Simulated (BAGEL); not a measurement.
# C4H6 (methylenecyclopropane): a chain of runs

Aim: a single-point energy (HF/6-31G*), then the energy (CASPT2(2,2)/6-31G*) of C4H6 (methylenecyclopropane). 

The calculation is run with BAGEL 1.2.2.

2 further runs of the same task are left out: 2 set aside as unsound or not needed.

**Experimental background.**

From NIST CCCBDB, for the gas: dipole moment 0.4 D.

The runs below are set against these values where they give the same quantity.

**1. The structure to begin with**

C4H6: 10 atoms, total charge 0, spin state singlet. SMILES: `C=C1CC1`. The shape is that of a PBE0-D4/def2-TZVP optimisation.

Bond lengths: C1–C2 1.314 Å, C2–C3 1.458 Å, C2–C4 1.458 Å, C3–C4 1.528 Å, C1–H5 1.085 Å, C1–H6 1.085 Å, C3–H7 1.085 Å, C3–H8 1.085 Å, C4–H9 1.085 Å, C4–H10 1.085 Å. Some angles: C1–C2–C3 148.4°, C1–C2–C4 148.4°, C3–C2–C4 63.2°, C2–C3–C4 58.4°, C2–C4–C3 58.4°, C2–C1–H5 121.2°, C2–C1–H6 121.2°, C2–C3–H7 118.7°, C2–C3–H8 118.7°, C4–C3–H7 117.7°.

**2. A single-point energy at HF/6-31G(d) (density fitting with svp-jkfit, spherical functions) (run 1)**

input.json

```json
{ "bagel" : [

{
  "title" : "molecule",
  "basis" : "6-31gs.json",
  "df_basis" : "svp-jkfit",
  "angstrom" : true,
  "geometry" : [
    { "atom" : "C", "xyz" : [      -1.246550,       0.749310,      -0.827290 ] },
    { "atom" : "C", "xyz" : [      -0.267200,       0.160900,      -0.177320 ] },
    { "atom" : "C", "xyz" : [       0.559730,      -1.024530,       0.014480 ] },
    { "atom" : "C", "xyz" : [       0.756050,       0.233700,       0.858730 ] },
    { "atom" : "H", "xyz" : [      -1.784520,       0.237140,      -1.617880 ] },
    { "atom" : "H", "xyz" : [      -1.546990,       1.765000,      -0.593050 ] },
    { "atom" : "H", "xyz" : [       0.122140,      -1.892780,       0.496620 ] },
    { "atom" : "H", "xyz" : [       1.316520,      -1.257730,      -0.727620 ] },
    { "atom" : "H", "xyz" : [       1.642590,       0.831980,       0.674530 ] },
    { "atom" : "H", "xyz" : [       0.448240,       0.197000,       1.898790 ] }
  ]
},

{
  "title" : "hf",
  "charge" : 0
},

{
  "title" : "print",
  "file" : "orbitals.molden",
  "orbitals" : true
}

]}
```

The basis set 6-31G* is read from a file made from the Basis Set Exchange's data (not shown).

Launch:

```bash
$ BAGEL_NUM_THREADS=1 BAGEL input.json > input.out
```

Standard output:

```text
* using 1 threads per process

  ===============================================================
  ===============================================================

  *** Geometry ***

  { "atom" : "C", "xyz" : [     -2.355638,      1.415991,     -1.563352 ] },
  { "atom" : "C", "xyz" : [     -0.504935,      0.304057,     -0.335086 ] },
  { "atom" : "C", "xyz" : [      1.057736,     -1.936081,      0.027363 ] },
  { "atom" : "C", "xyz" : [      1.428727,      0.441629,      1.622765 ] },
  { "atom" : "H", "xyz" : [     -3.372254,      0.448130,     -3.057350 ] },
  { "atom" : "H", "xyz" : [     -2.923387,      3.335367,     -1.120702 ] },
  { "atom" : "H", "xyz" : [      0.230811,     -3.576836,      0.938476 ] },
  { "atom" : "H", "xyz" : [      2.487862,     -2.376765,     -1.375003 ] },
  { "atom" : "H", "xyz" : [      3.104045,      1.572214,      1.274677 ] },
  { "atom" : "H", "xyz" : [      0.847051,      0.372276,      3.588193 ] },

  Number of auxiliary basis functions:      408

  Since a DF basis is specified, we compute 2- and 3-index integrals:
    o Being stored without compression. Storage requirement is 0.015 GB

  Number of basis functions:       68
  Number of electrons      :       30

    * METHOD: MOLECULE                             0.13

  *** RHF ***

  === Nuclear Repulsion ===
   109.8413280263

      * DIIS with orbital gradients will be used.

  === RHF iteration (6-31gs.json) ===
      0       -154.78562032          0.01644767           0.02
      1       -154.87557472          0.00541582           0.02
      2       -154.88502474          0.00208684           0.02
      3       -154.88626927          0.00037026           0.02
      4       -154.88633027          0.00013669           0.02
      5       -154.88633818          0.00002897           0.02
      6       -154.88633892          0.00001326           0.02
      7       -154.88633903          0.00000411           0.02
      8       -154.88633905          0.00000074           0.02
      9       -154.88633905          0.00000022           0.02
     10       -154.88633905          0.00000009           0.02
     11       -154.88633905          0.00000002           0.02
     12       -154.88633905          0.00000000           0.02
    * SCF iteration converged.

    * Permanent dipole moment:
           (   -0.117058,     0.070405,    -0.077775) a.u.

    * METHOD: HF                                   0.38

    * METHOD: PRINT                                0.01

  ===============================================================
```

Wall time 0.68 s (1 thread of Arm Neoverse V2, shared host).

**3. The energy at CASPT2(2,2)/6-31G(d) (density fitting with svp-jkfit, spherical functions, 2 states averaged) (run 2)**

caspt2.json

```json
{ "bagel": [

{
  "title": "molecule",
  "basis": "6-31gs.json",
  "df_basis": "svp-jkfit",
  "angstrom": true,
  "geometry": [
    { "atom": "C", "xyz": [      -1.246550,       0.749310,      -0.827290 ] },
    { "atom": "C", "xyz": [      -0.267200,       0.160900,      -0.177320 ] },
    { "atom": "C", "xyz": [       0.559730,      -1.024530,       0.014480 ] },
    { "atom": "C", "xyz": [       0.756050,       0.233700,       0.858730 ] },
    { "atom": "H", "xyz": [      -1.784520,       0.237140,      -1.617880 ] },
    { "atom": "H", "xyz": [      -1.546990,       1.765000,      -0.593050 ] },
    { "atom": "H", "xyz": [       0.122140,      -1.892780,       0.496620 ] },
    { "atom": "H", "xyz": [       1.316520,      -1.257730,      -0.727620 ] },
    { "atom": "H", "xyz": [       1.642590,       0.831980,       0.674530 ] },
    { "atom": "H", "xyz": [       0.448240,       0.197000,       1.898790 ] }
  ]
},

{
  "title": "hf"
},

{
  "title": "casscf",
  "nstate": 2,
  "nact": 2,
  "nclosed": 14,
  "nspin": 0,
  "active": [15, 16],
  "maxiter": 200,
  "natocc": true
},

{
  "title": "print",
  "file": "orbitals.molden",
  "orbitals": true
},

{
  "title": "smith",
  "method": "caspt2",
  "ms": true,
  "xms": true,
  "sssr": true,
  "shift": 0.0,
  "ncore": 4
}

]}
```

The basis set 6-31G* is read from a file made from the Basis Set Exchange's data (not shown).

Launch:

```bash
$ BAGEL_NUM_THREADS=1 BAGEL caspt2.json > caspt2.out
```

Standard output:

```text
* using 1 threads per process

  ===============================================================
  ===============================================================

  *** Geometry ***

  { "atom" : "C", "xyz" : [     -2.355638,      1.415991,     -1.563352 ] },
  { "atom" : "C", "xyz" : [     -0.504935,      0.304057,     -0.335086 ] },
  { "atom" : "C", "xyz" : [      1.057736,     -1.936081,      0.027363 ] },
  { "atom" : "C", "xyz" : [      1.428727,      0.441629,      1.622765 ] },
  { "atom" : "H", "xyz" : [     -3.372254,      0.448130,     -3.057350 ] },
  { "atom" : "H", "xyz" : [     -2.923387,      3.335367,     -1.120702 ] },
  { "atom" : "H", "xyz" : [      0.230811,     -3.576836,      0.938476 ] },
  { "atom" : "H", "xyz" : [      2.487862,     -2.376765,     -1.375003 ] },
  { "atom" : "H", "xyz" : [      3.104045,      1.572214,      1.274677 ] },
  { "atom" : "H", "xyz" : [      0.847051,      0.372276,      3.588193 ] },

  Number of auxiliary basis functions:      408

  Since a DF basis is specified, we compute 2- and 3-index integrals:
    o Being stored without compression. Storage requirement is 0.015 GB

  Number of basis functions:       68
  Number of electrons      :       30

    * METHOD: MOLECULE                             0.13

  *** RHF ***

  === Nuclear Repulsion ===
   109.8413280263

      * DIIS with orbital gradients will be used.

  === RHF iteration (6-31gs.json) ===
      0       -154.78562032          0.01644767           0.02
      1       -154.87557472          0.00541582           0.02
      2       -154.88502474          0.00208684           0.02
      3       -154.88626927          0.00037026           0.02
      4       -154.88633027          0.00013669           0.02
      5       -154.88633818          0.00002897           0.02
      6       -154.88633892          0.00001326           0.02
      7       -154.88633903          0.00000411           0.02
      8       -154.88633905          0.00000074           0.02
      9       -154.88633905          0.00000022           0.02
     10       -154.88633905          0.00000009           0.03
     11       -154.88633905          0.00000002           0.02
     12       -154.88633905          0.00000000           0.02
    * SCF iteration converged.

    * Permanent dipole moment:
           (   -0.117058,     0.070405,    -0.077775) a.u.

    * METHOD: HF                                   0.39

  ---------------------------
      CASSCF calculation
  ---------------------------

    ==== Active orbitals : =====
         Orbital 15
         Orbital 16
    ============================

    * nstate   :      2
    * nclosed  :     14
    * nact     :      2
    * nvirt    :     52
  === CASSCF iteration (6-31gs.json) ===

    * Using the second-order algorithm

      0  0      -154.89732225     6.06e-03      0.01
      0  1      -154.54590361     0.00e+00      0.01

      1  0      -154.89586851     4.78e-04      0.14
      1  1      -154.55329088     0.00e+00      0.14

      2  0      -154.89600198     1.55e-04      0.16
      2  1      -154.55321769     0.00e+00      0.16

      3  0      -154.89539858     2.22e-04      0.16
      3  1      -154.55382800     0.00e+00      0.16

      4  0      -154.89219241     8.30e-04      0.14
      4  1      -154.55795272     0.00e+00      0.14

      5  0      -154.88164557     3.76e-03      0.13
      5  1      -154.58919175     0.00e+00      0.13

      6  0      -154.87880322     1.72e-03      0.13
      6  1      -154.60821831     0.00e+00      0.13

      7  0      -154.88144807     1.00e-05      0.13
      7  1      -154.60610219     0.00e+00      0.13

      8  0      -154.88146608     6.62e-07      0.13
      8  1      -154.60608430     0.00e+00      0.13

      9  0      -154.88146610     1.48e-07      0.12
      9  1      -154.60608428     0.00e+00      0.12

     10  0      -154.88146610     3.28e-08      0.12
     10  1      -154.60608428     0.00e+00      0.12

     11  0      -154.88146610     7.30e-09      0.12
     11  1      -154.60608428     0.00e+00      0.12

    * Second-order optimization converged. *

     guess   0:   closed 1.                   open ..
     guess   1:   closed ..                   open 11

  === FCI iteration ===

      0  0      -154.88129597     5.31e-03      0.00
      0  1      -154.60608428     2.00e-07      0.00

      1  0 *    -154.88146610     1.11e-16      0.00
      1  1 *    -154.60608428     2.21e-16      0.00

     * ci vector, state   0, <S^2> = 0.0000
       2.     0.9998715612

     * ci vector, state   1, <S^2> = 0.0000
       ab    -0.7071067797
       ba    -0.7071067797

    * METHOD: CASSCF                               1.55

    * METHOD: PRINT                                0.01

  === SMITH program ===

    * freezing 4 orbitals
    * SS-SR internal contraction is used

    * Approximate memory requirement for SMITH calulation per MPI process:
      o Storage requirement for T-amplitude, lambda, and residual is 0.01 GB
      o Storage requirement for MO integrals is 0.00 GB

  ++ State-averaged Fock matrix over basis states ++

                         0                   1
     0       -0.6949859481       -0.0000164070
     1       -0.0000164070       -0.2382611786

  ++ Extended multi-state CASPT2 (XMS-CASPT2) rotation matrix ++

                         0                   1
     0       -0.9999999994        0.0000359232
     1       -0.0000359232       -0.9999999994

  ++ Reference energies in XMS basis ++

                         0                   1
     0     -154.8814661034        0.0000098926
     1        0.0000098926     -154.6060842759

    * Calculating and saving rdm4f

    * Zeroth order energy : state  0       -0.6949859487
    * Zeroth order energy : state  1       -0.2382611780

    * CASPT2 iteration is performed using redundant basis

      ---- iteration ----

        0    -0.52217848     0.00175688      0.03
        1    -0.52236488     0.00007356      0.03
        2    -0.52236538     0.00000433      0.03
        3    -0.52236538     0.00000017      0.03

        0    -0.53301328     0.00131440      0.03
        1    -0.53322165     0.00009178      0.03
        2    -0.53322321     0.00000979      0.03
        3    -0.53322322     0.00000071      0.03

      -------------------

    * CASPT2 energy : state  0     -155.4038314853
        reference weight              0.8352255985

    * CASPT2 energy : state  1     -155.1393075002
        reference weight              0.8212116250

    * MS-CASPT2 Heff
           -155.4038314853        0.0000020456
              0.0000020456     -155.1393075002

    * MS-CASPT2 rotation matrix
             -1.0000000000       -0.0000077330
              0.0000077330       -1.0000000000

    * XMS-CASPT2 rotation matrix
              0.9999999996       -0.0000281902
              0.0000281902        0.9999999996

    * MS-CASPT2 energy : state  0     -155.4038314853
    * MS-CASPT2 energy : state  1     -155.1393075002

    * METHOD: SMITH                                0.40

  ===============================================================
```

It took 2.6 s on 1 thread of Arm Neoverse V2, shared host.

**4. Summary of results**

| quantity | value |
| --- | --- |
| run 1, HF/6-31G*: total energy | -154.88634 Eh |
| run 1, HF/6-31G*: dipole moment | 0.40 D |
| run 1, HF/6-31G*: HOMO energy | -9.73 eV |
| run 1, HF/6-31G*: LUMO energy | 4.68 eV |
| run 1, HF/6-31G*: HOMO–LUMO gap | 14.41 eV |
| run 2, CASPT2(2,2)/6-31G*: energy of the lowest of 2 roots | -155.40383 Eh |
| run 2, CASPT2(2,2)/6-31G*: lowest excitation energy within this active space | 7.20 eV |

In words: At HF/6-31G*: Experiment gives 0.40 D for the dipole moment (NIST CCCBDB), so the computed value is within 0.01 D. The orbitals (run 2, CASPT2(2,2)/6-31G*) are averaged over several states, so each root lies above its own optimum (it can stand above Hartree-Fock), and forces and dipoles share that bias. The basis has no diffuse functions, so Rydberg states are missing or pushed up, and the true lowest state may lie lower.
